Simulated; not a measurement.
According to HSE06 (plane waves, PAW), ScCuO₂ in the trigonal phase (R-3m; Sc on 3b, Cu on 3a, O on 6c) relaxes to a = 3.223 Å, c = 17.055 Å. Sc has 6 nearest neighbours from 2.12 Å (octahedral); Cu has 2 nearest neighbours from 1.83 Å (linear).

It is gapped at this level: 3.63 eV (indirect).

An equation-of-state fit gives a bulk modulus of 1410 kbar. Bader charges are Sc +2.15, Cu +0.58, O -1.36 e.

Measured, for comparison: gap (eV) 3.93 [optical gap; temperature not stated; as given in Xiaoming Wang, Weiwei Meng, Yanfa Yan, Journal of Applied Physics (2017), arXiv:1706.03877] against 3.63. The calculation is for a static lattice.

The first step of the workflow began from a Materials Project structure, measured or hypothetical; the Crystallography Open Database files this formula in space group No. 166, but the cells were not matched. Whether it is the stable phase at ambient conditions was not checked. The cell was relaxed with HSE06 under the symmetry of its start; whether a distortion lowers the energy is not shown. The run is not spin-polarised. The hybrid was solved on a coarse mesh, the path and, where they were found, the r²SCAN edge points; its band edges are the extreme levels among these.

Potentials: the later of the program's two PAW sets.
